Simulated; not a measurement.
**Al₂H₂ (triplet): one geometry, many settings at scale of all distances = 1.118**

What do other methods and options give for Al₂H₂ (triplet) at this geometry, and how long do they take?

Computed with an electronic-structure code, Gaussian basis. Level: the settings change from run to run.

17 further runs of the same task are left out: 12 that didn't finish, 5 set aside as unsound or not needed.

## (1) The system

The geometry derives from a PBE0/def2-TZVP stationary point (not a proven minimum). All distances are scaled together.

4 atoms, charge 0, spin multiplicity 3.

Atoms are counted from 1 here; the program's logs count them from 0.

Bond lengths: Al1–H3 1.776 Å, Al1–H4 1.776 Å. Angles: H3–Al1–H4 126.5°.

## (2) CASCI(4,6)/STO-3G

File in.yaml:

```yaml
crystal:
  periodic: [false, false, false]
  atoms:
    - {symbol: Al, position_ang: [0.000000, 0.000000, -1.342671]}
    - {symbol: Al, position_ang: [0.000000, 0.000000, 1.502751]}
    - {symbol: H, position_ang: [0.000000, 1.585771, -2.142600]}
    - {symbol: H, position_ang: [0.000000, -1.585771, -2.142600]}
basis:
  gaussian: {orbitals: STO-3G, fitting: {mean_field: def2-universal-jkfit}}
magnetization: {spin_polarized: false, initial_magnetization: 2}
correlation: {active_space: {window: {electrons: 4, orbitals: 6}, fixed_orbitals: true, states: [{multiplicity: 3, weights: [1, 1, 1, 1]}]}}
accuracy: high
output: {forces: true}
```

On the command line:

```sh
$ dft run in.yaml --threads 1 --pin off --events-out ev --progress --plain --max-ram 2393MiB
```

Standard output:

```text
Functional definition: HF
  name "HF"
  cite "Fock, Z. Phys. 61, 126 (1930) doi:10.1007/BF01340294"
  parent pbe
  exchange = exact_x
  correlation = 0
292 factors; integrals over basis functions are off by at most 7.0e-3 eV
mean field evaluation 1: about -13029.7621 eV, gradient 9.8e0 eV
mean field evaluation 2: about -13031.1571 eV, gradient 5.5e0 eV
mean field evaluation 4: about -13031.7333 eV, gradient 1.5e0 eV
mean field evaluation 8: about -13031.8116 eV, gradient 4.2e-5 eV
mean field evaluation 16: about -13029.9721 eV, gradient 9.3e-2 eV
mean field evaluation 32: about -13031.7993 eV, gradient 2.6e-1 eV
mean field -13031.81164210 eV, -478.9102445682 hartree, gradient 2.0e-8 eV, S^2 2.000000; 9 other end points of the search recorded, 0 dependent functions left out
reference -13031.81164210 eV, -478.9102445682 hartree; 15, 13 occupied and 5, 7 virtual orbitals, 292 factors
state -13032.35410318 eV, -478.9301796449 hartree
state -13032.04126203 eV, -478.9186829446 hartree
state -13029.64379876 eV, -478.8305777947 hartree
state -13028.94985986 eV, -478.8050760106 hartree
the calculation of the forces begins
Total energy: -13030.74725596 eV, -478.8711290987 hartree
Atom 0 at     0.000000     0.000000    -1.342671 Å, force     0.000000     0.000000    -0.699877 eV/Å
Atom 1 at     0.000000     0.000000     1.502751 Å, force    -0.000000    -0.000000    -1.578353 eV/Å
Atom 2 at     0.000000     1.585771    -2.142600 Å, force    -0.000000    -4.095230     1.139115 eV/Å
Atom 3 at     0.000000    -1.585771    -2.142600 Å, force    -0.000000     4.095230     1.139115 eV/Å
Dipole moment:    -0.000000    -0.000000     0.894556 e Å
```

Run time: 0.33 s. Hardware: 1 thread of Arm Neoverse V1, shared host.

From the report: 60 determinants; active occupations (of the averaged states) 1.92, 1.01, 0.28, 0.27, 0.26, 0.25.

## (3) MRCISD+Q(relaxed)(6,4)/6-31G

File in.yaml:

```yaml
crystal:
  periodic: [false, false, false]
  atoms:
    - {symbol: Al, position_ang: [0.000000, 0.000000, -1.342671]}
    - {symbol: Al, position_ang: [0.000000, 0.000000, 1.502751]}
    - {symbol: H, position_ang: [0.000000, 1.585771, -2.142600]}
    - {symbol: H, position_ang: [0.000000, -1.585771, -2.142600]}
basis:
  gaussian: {orbitals: 6-31G}
magnetization: {spin_polarized: false, initial_magnetization: 2}
correlation: {method: fic_mrcisd_q_relaxed, electrons: outside_noble_gas, active_space: {window: {electrons: 6, orbitals: 4}, states: [{multiplicity: 3, weights: [0.5, 1, 0.5]}]}}
```

Launched as before.

Standard output (excerpt; [...] marks lines left out):

```text
Functional definition: HF
  name "HF"
  cite "Fock, Z. Phys. 61, 126 (1930) doi:10.1007/BF01340294"
  parent pbe
[...]
615 factors; integrals over basis functions are off by at most 1.2e-7 eV
[...]
mean field -13193.55818893 eV, -484.8543205283 hartree, gradient 3.0e-6 eV, S^2 2.000000; 8 other end points of the search recorded, 0 dependent functions left out
reference -13193.55818893 eV, -484.8543205283 hartree; 15, 13 occupied and 15, 17 virtual orbitals, 615 factors
state -13193.51326471 eV, -484.8526695937 hartree
state -13189.41224942 eV, -484.7019600614 hartree
state -13188.34989227 eV, -484.6629191561 hartree
contracted CI cycle   1: correlation 0.00000000 eV, 0.0000000000 hartree, residual 8.16e0 eV
contracted CI cycle   2: correlation -2.15082683 eV, -0.0790414281 hartree, residual 1.84e0 eV
contracted CI cycle   3: correlation -2.29931599 eV, -0.0844983040 hartree, residual 5.81e-1 eV
[...]
contracted CI cycle  21: correlation -3.14835619 eV, -0.1156999560 hartree, residual 3.57e-3 eV
contracted CI cycle  22: correlation -3.14835516 eV, -0.1156999182 hartree, residual 3.23e-3 eV
contracted CI cycle  23: correlation -3.14835555 eV, -0.1156999326 hartree, residual 1.12e-3 eV
contracted CI cycle  24: correlation -3.14835562 eV, -0.1156999350 hartree, residual 5.33e-4 eV
contracted CI cycle  25: correlation -3.14835563 eV, -0.1156999355 hartree, residual 2.65e-4 eV
state -13187.93683397 eV, -484.6477395439 hartree; corrected -13191.71519460 eV, -484.7865917358 hartree
state -13192.73193144 eV, -484.8239561257 hartree; corrected -13196.16119252 eV, -484.9499791458 hartree
state -13189.15578456 eV, -484.6925351516 hartree; corrected -13192.83264528 eV, -484.8276572910 hartree
state -13187.93683397 eV, -484.6477395439 hartree; corrected -13191.71519460 eV, -484.7865917358 hartree
WARN: the results are in doubt because another end's mean lies 0.427 eV lower
Total energy: -13193.38541942 eV, -484.8479713659 hartree
In doubt: another end's mean lies 0.427 eV lower
```

It took 5.5 s on 1 thread of Arm Neoverse V1, shared host.

From the report: 6 determinants; active occupations (of the averaged states) 2.00, 1.50, 1.25, 1.25. Mind the lines of doubt at the end of the log.

## (4) CASSCF(2,6)/6-31G

Edit in.yaml of step 3 so:

```diff
@@ -10,2 +10,3 @@
 magnetization: {spin_polarized: false, initial_magnetization: 2}
-correlation: {method: fic_mrcisd_q_relaxed, electrons: outside_noble_gas, active_space: {window: {electrons: 6, orbitals: 4}, states: [{multiplicity: 3, weights: [0.5, 1, 0.5]}]}}
+correlation: {active_space: {window: {electrons: 2, orbitals: 6}}}
+output: {forces: true}
```

Same command.

Standard output (excerpt; [...] marks lines left out):

```text
Functional definition: HF
  name "HF"
  cite "Fock, Z. Phys. 61, 126 (1930) doi:10.1007/BF01340294"
  parent pbe
[...]
340 factors; integrals over basis functions are off by at most 1.5e-4 eV
[...]
mean field -13193.55810883 eV, -484.8543175845 hartree, gradient 2.7e-6 eV, S^2 2.000000; 8 other end points of the search recorded, 0 dependent functions left out
reference -13193.55810883 eV, -484.8543175845 hartree; 15, 13 occupied and 15, 17 virtual orbitals, 340 factors
state -13193.67260506 eV, -484.8585252435 hartree
[...]
Total energy: -13193.67260506 eV, -484.8585252435 hartree
Atom 0 at     0.000000     0.000000    -1.342671 Å, force    -0.000000    -0.000000    -0.520016 eV/Å
Atom 1 at     0.000000     0.000000     1.502751 Å, force    -0.000000     0.000000    -0.962656 eV/Å
Atom 2 at     0.000000     1.585771    -2.142600 Å, force     0.000000    -1.596338     0.741336 eV/Å
Atom 3 at     0.000000    -1.585771    -2.142600 Å, force    -0.000000     1.596338     0.741336 eV/Å
Dipole moment:     0.000000    -0.000000     0.231201 e Å
```

Run time: 1.4 s. Hardware: 1 thread of Arm Neoverse V1, shared host.

From the report: 36 determinants; active occupations 0.99, 0.99, 0.01, 0.01, 0.00, 0.00.

## (5) NEVPT4(SD)(2,5)/STO-3G

Edit in.yaml of step 4 so:

```diff
@@ -8,5 +8,4 @@
 basis:
-  gaussian: {orbitals: 6-31G}
+  gaussian: {orbitals: STO-3G}
 magnetization: {spin_polarized: false, initial_magnetization: 2}
-correlation: {active_space: {window: {electrons: 2, orbitals: 6}}}
-output: {forces: true}
+correlation: {method: fic_nevpt4_sd, electrons: outside_noble_gas, active_space: {window: {electrons: 2, orbitals: 5}}}
```

Same command.

Standard output (excerpt; [...] marks lines left out):

```text
Functional definition: HF
  name "HF"
  cite "Fock, Z. Phys. 61, 126 (1930) doi:10.1007/BF01340294"
  parent pbe
[...]
207 factors; integrals over basis functions are off by at most 1.3e-4 eV
[...]
mean field -13031.79598435 eV, -478.9096691561 hartree, gradient 2.8e-6 eV, S^2 2.000000; 9 other end points of the search recorded, 0 dependent functions left out
reference -13031.79598435 eV, -478.9096691561 hartree; 15, 13 occupied and 5, 7 virtual orbitals, 207 factors
state -13031.91332930 eV, -478.9139815035 hartree
state -13031.91332930 eV, -478.9139815035 hartree; corrected -13034.02140410 eV, -478.9914518237 hartree
WARN: 1 active orbitals are nearly empty or full. The corrections depend on them more than the energy does, and are more stable in an active space without them
Total energy: -13034.02140410 eV, -478.9914518237 hartree
```

It took 0.81 s on 1 thread of Arm Neoverse V1, shared host.

From the report: 8 determinants; active occupations 0.98, 0.98, 0.02, 0.02, 0.00. The report marks this result as in doubt.

## (6) HF/6-31G

File in.yaml:

```yaml
crystal:
  periodic: [false, false, false]
  atoms:
    - {symbol: Al, position_ang: [0.000000, 0.000000, -1.342671]}
    - {symbol: Al, position_ang: [0.000000, 0.000000, 1.502751]}
    - {symbol: H, position_ang: [0.000000, 1.585771, -2.142600]}
    - {symbol: H, position_ang: [0.000000, -1.585771, -2.142600]}
basis:
  gaussian: {orbitals: 6-31G}
magnetization: {spin_polarized: true, initial_magnetization: 2}
hamiltonian: {xc: hf}
scf: {lower_state_search: off}
output: {orbitals: {seedname: orbitals}}
```

Launched as before.

Standard output:

```text
Functional definition: HF
  name "HF"
  cite "Fock, Z. Phys. 61, 126 (1930) doi:10.1007/BF01340294"
  parent pbe
  exchange = exact_x
  correlation = 0
these checks for a lower state are left out or cut short: stability, starts, cluster_reference, orbital_swaps, neighbouring_geometries, increment
340 factors; integrals over basis functions are off by at most 1.5e-4 eV
mean field evaluation 1: about -13192.4590 eV, gradient 6.2e0 eV
mean field evaluation 2: about -13192.4650 eV, gradient 6.2e0 eV
mean field evaluation 4: about -13193.4879 eV, gradient 1.3e0 eV
mean field evaluation 8: about -13193.6431 eV, gradient 2.3e-1 eV
mean field -13193.65080929 eV, -484.8577242638 hartree, gradient 2.6e-6 eV, S^2 2.025871; 0 other end points of the search recorded, 0 dependent functions left out
reference -13193.65080929 eV, -484.8577242638 hartree; 15, 13 occupied and 15, 17 virtual orbitals, 340 factors
Total energy: -13193.65080929 eV, -484.8577242638 hartree
Checks for a lower state left out: stability, starts, cluster_reference, orbital_swaps, neighbouring_geometries, increment
```

Wall time 0.18 s (1 thread of Arm Neoverse V1, shared host).

From the report: ⟨S²⟩ of the determinant 2.026 (pure triplet: 2.00).

## (7) CISDT/6-31G

Edit in.yaml of step 6 so:

```diff
@@ -9,5 +9,3 @@
   gaussian: {orbitals: 6-31G}
-magnetization: {spin_polarized: true, initial_magnetization: 2}
-hamiltonian: {xc: hf}
-scf: {lower_state_search: off}
-output: {orbitals: {seedname: orbitals}}
+magnetization: {spin_polarized: false, initial_magnetization: 2}
+correlation: {active_space: {ras: {orbitals: [3, 2, 15], electrons: 8, max_holes: 3, max_particles: 3}, fixed_orbitals: true}}
```

The command is unchanged.

Standard output:

```text
Functional definition: HF
  name "HF"
  cite "Fock, Z. Phys. 61, 126 (1930) doi:10.1007/BF01340294"
  parent pbe
  exchange = exact_x
  correlation = 0
340 factors; integrals over basis functions are off by at most 1.5e-4 eV
mean field evaluation 1: about -13192.5690 eV, gradient 6.6e0 eV
mean field evaluation 2: about -13192.5734 eV, gradient 6.6e0 eV
mean field evaluation 4: about -13193.4290 eV, gradient 1.1e0 eV
mean field evaluation 8: about -13193.5469 eV, gradient 2.8e-1 eV
mean field evaluation 16: about -13193.2492 eV, gradient 4.3e-1 eV
mean field evaluation 32: about -13193.5555 eV, gradient 1.6e-1 eV
mean field -13193.55810883 eV, -484.8543175845 hartree, gradient 2.7e-6 eV, S^2 2.000000; 8 other end points of the search recorded, 0 dependent functions left out
reference -13193.55810883 eV, -484.8543175845 hartree; 15, 13 occupied and 15, 17 virtual orbitals, 340 factors
state -13195.98349472 eV, -484.9434488719 hartree
Total energy: -13195.98349472 eV, -484.9434488719 hartree
```

Run time: 2 s. Hardware: 1 thread of Arm Neoverse V1, shared host.

From the report: 71,288 determinants.

## (8) MRCISD+Q(relaxed)(4,3)/6-31G

Edit in.yaml of step 7 so:

```diff
@@ -10,2 +10,2 @@
 magnetization: {spin_polarized: false, initial_magnetization: 2}
-correlation: {active_space: {ras: {orbitals: [3, 2, 15], electrons: 8, max_holes: 3, max_particles: 3}, fixed_orbitals: true}}
+correlation: {method: fic_mrcisd_q_relaxed, electrons: valence, active_space: {window: {electrons: 4, orbitals: 3}}}
```

Same command.

Standard output (excerpt; [...] marks lines left out):

```text
Functional definition: HF
  name "HF"
  cite "Fock, Z. Phys. 61, 126 (1930) doi:10.1007/BF01340294"
  parent pbe
[...]
340 factors; integrals over basis functions are off by at most 1.5e-4 eV
[...]
mean field -13193.55810883 eV, -484.8543175845 hartree, gradient 2.7e-6 eV, S^2 2.000000; 8 other end points of the search recorded, 0 dependent functions left out
reference -13193.55810883 eV, -484.8543175845 hartree; 15, 13 occupied and 15, 17 virtual orbitals, 340 factors
state -13193.55810883 eV, -484.8543175845 hartree
contracted CI cycle   1: correlation 0.00000000 eV, 0.0000000000 hartree, residual 8.07e0 eV
contracted CI cycle   2: correlation -2.10386345 eV, -0.0773155556 hartree, residual 1.70e0 eV
contracted CI cycle   3: correlation -2.23961974 eV, -0.0823045074 hartree, residual 5.73e-1 eV
contracted CI cycle   4: correlation -2.25375500 eV, -0.0828239685 hartree, residual 2.44e-1 eV
contracted CI cycle   5: correlation -2.25690936 eV, -0.0829398891 hartree, residual 1.06e-1 eV
contracted CI cycle   6: correlation -2.25741521 eV, -0.0829584787 hartree, residual 3.59e-2 eV
contracted CI cycle   7: correlation -2.25746789 eV, -0.0829604149 hartree, residual 1.42e-2 eV
contracted CI cycle   8: correlation -2.25747554 eV, -0.0829606958 hartree, residual 5.35e-3 eV
contracted CI cycle   9: correlation -2.25747682 eV, -0.0829607431 hartree, residual 1.98e-3 eV
contracted CI cycle  10: correlation -2.25747699 eV, -0.0829607492 hartree, residual 7.07e-4 eV
contracted CI cycle  11: correlation -2.25747701 eV, -0.0829607499 hartree, residual 2.30e-4 eV
state -13193.55810883 eV, -484.8543175845 hartree; corrected -13196.06867016 eV, -484.9465790119 hartree
WARN: 1 active orbitals are nearly empty or full. The corrections depend on them more than the energy does, and are more stable in an active space without them
Total energy: -13196.06867016 eV, -484.9465790119 hartree
```

It took 1.1 s on 1 thread of Arm Neoverse V1, shared host.

From the report: 4 determinants; active occupations 2.00, 1.00, 1.00. The report marks this result as in doubt.

## (9) CCSDT on UHF/6-31G

Edit in.yaml of step 8 so:

```diff
@@ -9,3 +9,4 @@
   gaussian: {orbitals: 6-31G}
-magnetization: {spin_polarized: false, initial_magnetization: 2}
-correlation: {method: fic_mrcisd_q_relaxed, electrons: valence, active_space: {window: {electrons: 4, orbitals: 3}}}
+magnetization: {spin_polarized: true, initial_magnetization: 2}
+correlation: {method: ccsdt, electrons: outside_noble_gas}
+output: {forces: true}
```

The command is unchanged.

Standard output (excerpt; [...] marks lines left out):

```text
Functional definition: HF
  name "HF"
  cite "Fock, Z. Phys. 61, 126 (1930) doi:10.1007/BF01340294"
  parent pbe
[...]
615 factors; integrals over basis functions are off by at most 1.2e-7 eV
[...]
mean field -13193.65089263 eV, -484.8577273264 hartree, gradient 3.1e-6 eV, S^2 2.025871; 11 other end points of the search recorded, 0 dependent functions left out
determinant -13193.65089263 eV, -484.8577273264 hartree, with singles and doubles -13195.99828567 eV, -484.9439924296 hartree
determinant -13193.32335842 eV, -484.8456906663 hartree, with singles and doubles -13195.48509170 eV, -484.9251328990 hartree
determinant -13191.72144358 eV, -484.7868213817 hartree, with singles and doubles -13194.04363497 eV, -484.8721603410 hartree
determinant -13191.38442700 eV, -484.7744362506 hartree, with singles and doubles -13194.07325148 eV, -484.8732487280 hartree
[...]
10 core orbitals not correlated: weight in the atoms' cores, before any rotation towards them, 1.000 or more for the frozen orbitals, at most 0.000 for the correlated occupied ones
reference -13193.65089263 eV, -484.8577273264 hartree; 5, 3 occupied and 15, 17 virtual orbitals, 615 factors
second order -1.52096771 eV of doubles, -0.00000000 eV of singles
cycle   1  -1.98151420 eV  change   -4.6e-1 eV  update   8.7e-2
[...]
cycle  19  -2.44000170 eV  change   -7.0e-8 eV  update   1.2e-7
[...]
Total energy: -13196.09089433 eV, -484.9473957351 hartree
Atom 0 at     0.000000     0.000000    -1.342671 Å, force    -0.000000     0.000000    -0.358846 eV/Å
Atom 1 at     0.000000     0.000000     1.502751 Å, force    -0.000000     0.000000    -0.736843 eV/Å
Atom 2 at     0.000000     1.585771    -2.142600 Å, force     0.000000    -1.106590     0.547845 eV/Å
Atom 3 at     0.000000    -1.585771    -2.142600 Å, force     0.000000     1.106590     0.547845 eV/Å
Dipole moment:     0.000000    -0.000000     0.381787 e Å
```

It took 7 s on 1 thread of Arm Neoverse V1, shared host.

From the report: ⟨S²⟩ of the determinant 2.026 (pure triplet: 2.00); correlation -2.4400 eV; T1 0.049; largest double amplitude 0.11.

## (10) MRCISD+Q(relaxed)(8,5)/6-31G

Edit in.yaml of step 9 so:

```diff
@@ -9,4 +9,4 @@
   gaussian: {orbitals: 6-31G}
-magnetization: {spin_polarized: true, initial_magnetization: 2}
-correlation: {method: ccsdt, electrons: outside_noble_gas}
-output: {forces: true}
+magnetization: {spin_polarized: false, initial_magnetization: 2}
+hamiltonian: {pseudopotentials: {relativity: scalar}}
+correlation: {method: fic_mrcisd_q_relaxed, electrons: outside_noble_gas, active_space: {window: {electrons: 8, orbitals: 5}}}
```

Launched as before.

Standard output (excerpt; [...] marks lines left out):

```text
Functional definition: HF
  name "HF"
  cite "Fock, Z. Phys. 61, 126 (1930) doi:10.1007/BF01340294"
  parent pbe
[...]
340 factors; integrals over basis functions are off by at most 1.5e-4 eV
[...]
mean field -13215.12586834 eV, -485.6469181274 hartree, gradient 3.6e-6 eV, S^2 2.000000; 8 other end points of the search recorded, 0 dependent functions left out
reference -13215.12586834 eV, -485.6469181274 hartree; 15, 13 occupied and 15, 17 virtual orbitals, 340 factors
state -13215.12586834 eV, -485.6469181274 hartree
contracted CI cycle   1: correlation 0.00000000 eV, 0.0000000000 hartree, residual 8.07e0 eV
contracted CI cycle   2: correlation -2.06238919 eV, -0.0757914048 hartree, residual 1.94e0 eV
contracted CI cycle   3: correlation -2.24121683 eV, -0.0823631994 hartree, residual 7.03e-1 eV
contracted CI cycle   4: correlation -2.25898910 eV, -0.0830163181 hartree, residual 2.60e-1 eV
contracted CI cycle   5: correlation -2.26220302 eV, -0.0831344276 hartree, residual 1.03e-1 eV
contracted CI cycle   6: correlation -2.26275147 eV, -0.0831545826 hartree, residual 4.11e-2 eV
contracted CI cycle   7: correlation -2.26282987 eV, -0.0831574640 hartree, residual 1.31e-2 eV
contracted CI cycle   8: correlation -2.26283672 eV, -0.0831577157 hartree, residual 4.25e-3 eV
contracted CI cycle   9: correlation -2.26283739 eV, -0.0831577404 hartree, residual 1.60e-3 eV
contracted CI cycle  10: correlation -2.26283748 eV, -0.0831577436 hartree, residual 5.11e-4 eV
contracted CI cycle  11: correlation -2.26283749 eV, -0.0831577440 hartree, residual 1.78e-4 eV
state -13215.12586834 eV, -485.6469181274 hartree; corrected -13217.64257593 eV, -485.7394054254 hartree
Total energy: -13217.64257593 eV, -485.7394054254 hartree
Relativity: scalar
```

Run time: 0.87 s. Hardware: 1 thread of Arm Neoverse V1, shared host.

From the report: 6 determinants; active occupations 2.00, 2.00, 2.00, 1.00, 1.00.

## (11) The runs in one table

Where basis and cores are those of an earlier FCI/6-31G run (-13196.0961 eV), and the state is the same kind, the miss against it is given. † marks a result that the program doubts.

```csv
level,correlated,functions,energy (eV),from FCI (meV),time
"CASCI(4,6)/STO-3G (mean of several states)",,20,-13030.7473,,0.33 s
"MRCISD+Q(relaxed)(6,4)/6-31G (mean of several states) †",outside noble gas,30,-13193.3854,,5.5 s
"CASSCF(2,6)/6-31G",,30,-13193.6726,2423.5,1.4 s
"NEVPT4(SD)(2,5)/STO-3G †",outside noble gas,20,-13034.0214,,0.81 s
HF/6-31G,,30,-13193.6508,2445.3,0.18 s
CISDT/6-31G,outside noble gas,30,-13195.9835,112.6,2 s
"MRCISD+Q(relaxed)(4,3)/6-31G †",valence,30,-13196.0687,,1.1 s
CCSDT on UHF/6-31G,outside noble gas,30,-13196.0909,5.2,7 s
"MRCISD+Q(relaxed)(8,5)/6-31G (relativity set)",outside noble gas,30,-13217.6426,,0.87 s
```

## (12) What came out

| quantity | value |
| --- | --- |
| runs | 9 |
| quickest | HF/6-31G, 0.18 s |
| slowest | CCSDT on UHF/6-31G, 7 s |

In words: Total energies in different bases, with other cores or another treatment of relativity can't be set against each other. CCSDT on UHF/6-31G took 39 times as long as HF/6-31G; the jobs differ in more than the method. Among the correlated runs with a miss given, it spans +5 to +113 meV. Hartree-Fock, CASSCF and CASCI lack dynamic correlation by design.
